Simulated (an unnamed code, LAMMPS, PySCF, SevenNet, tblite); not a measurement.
## How well does each level of theory give the lattice constant a of diamond?

Reference value: 3.553 Å (measured, static lattice: zero-point anharmonic expansion removed, our sources range from 3.543 to 3.555; as tabulated in Mejia-Rodriguez and Trickey (2018), arXiv:1807.09216).

| level (code) | value (Å) | error (%) |
|---|---|---|
| ReaxFF Fe_O_C_H (LAMMPS) | 3.622 | +1.94 |
| GFN2-xTB (tblite) | 3.539 | -0.39 |
| SevenNet-0 | 3.571 | +0.51 |
| LDA (unnamed code) | 3.532 | -0.59 |
| PBE (unnamed code) | 3.572 | +0.53 |
| PBE-D3(BJ) (unnamed code) | 3.557 | +0.11 |
| r²SCAN-D4 (unnamed code) | 3.554 | +0.03 |
| r²SCAN+rVV10 (unnamed code) | 3.558 | +0.14 |
| B3LYP (VWN-RPA form) (unnamed code) | 3.568 | +0.42 |
| Hartree–Fock (unnamed code) | 3.551 | -0.06 |
| MP2 (PySCF) | 3.534 ± 0.02 | -0.53 |
| CCSD (PySCF) | 3.539 ± 0.02 | -0.39 |

Once the reference is moved by up to 0.28 % (a margin picked here for doubts on the reference and the settings) and values within 0.10 % count as equal, the nearest can be r²SCAN-D4 (+0.03 %), Hartree–Fock (-0.06 %), PBE-D3(BJ) (+0.11 %), r²SCAN+rVV10 (+0.14 %), GFN2-xTB (-0.39 %), CCSD (-0.39 %), B3LYP (VWN-RPA form) (+0.42 %) or SevenNet-0 (+0.51 %). MP2 (-0.53 %) can be the nearest too, as its bar reaches the reference. Farthest off of all levels shown: ReaxFF Fe_O_C_H (+1.94 %). Within 1 %: GFN2-xTB, SevenNet-0, LDA, PBE, PBE-D3(BJ), r²SCAN-D4, r²SCAN+rVV10, B3LYP (VWN-RPA form), Hartree–Fock, MP2, CCSD.

A ± on a computed value is a rough bar: the spread of its extrapolation, a floor set from checks against published values, or a statistical error. GFN2-xTB: the method was fitted mainly to molecules. GFN2-xTB: the run uses a supercell at the zone centre in place of a k mesh. Cutoffs and k meshes differ between the levels. The unnamed code's density-functional and Hartree–Fock values are scalar-relativistic unless marked +SOC, with PAW data made under PBE.

Empirical potentials (ReaxFF Fe_O_C_H) are fitted to chosen data: where that held the value shown, agreement is built in, and what lay outside the fit can be far off. This ReaxFF set was made for iron oxyhydroxides, so diamond is far from its purpose. Machine-learned potentials (SevenNet-0) are trained on DFT data: a solid inside that data is no test of them.

Differences are worked out from the printed values.

The unnamed code is a program for electronic structure.
